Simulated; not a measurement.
SnO$_{2}$ (rutile): measured values beside static-lattice DFT from the program (plane waves, PAW), each functional on its own relaxed cell.

Basis and source of the measured values:
- a, c: room temperature; as given in Zenji Hiroi, Progress in Solid State Chemistry (2015), arXiv:1503.02262
- ε∞: temperature not stated; as given in Jiangang He, Cesare Franchini, Journal of Physics Condensed Matter (2017), arXiv:1706.08159
- K_Hill: temperature not stated; as given in Cormac Toher, Corey Oses, Jose J. Plata et al., Physical Review Materials (2017), arXiv:1611.05714
- C11, C12, C13, C33, C44: temperature not stated; as given in arXiv:1811.08464

```tsv
quantity	measured	HSE06	LDA	PBE	r²SCAN
a (Å)	4.737	4.755	4.723	4.828	4.760
c (Å)	3.186	3.188	3.190	3.238	3.201
ε∞	4.06	–	4.54	4.85	–
K_Hill (GPa)	212	–	208	172	–
C11 (GPa)	262	–	248	–	–
C12 (GPa)	177	–	180	–	–
C13 (GPa)	156	–	155	–	–
C33 (GPa)	450	–	431	–	–
C44 (GPa)	103	–	94.5	–	–
```

Where the basis is not the static lattice, differences also hold thermal and zero-point effects, which the calculations leave out.

All cells were relaxed under the symmetry of their starts (and spin orders); stability against distortions was not tested throughout. Scalar-relativistic: spin–orbit coupling is off unless named, which matters more the heavier the elements.

Potentials: the later of the program's two PAW sets.

The program is a plane-wave DFT code.
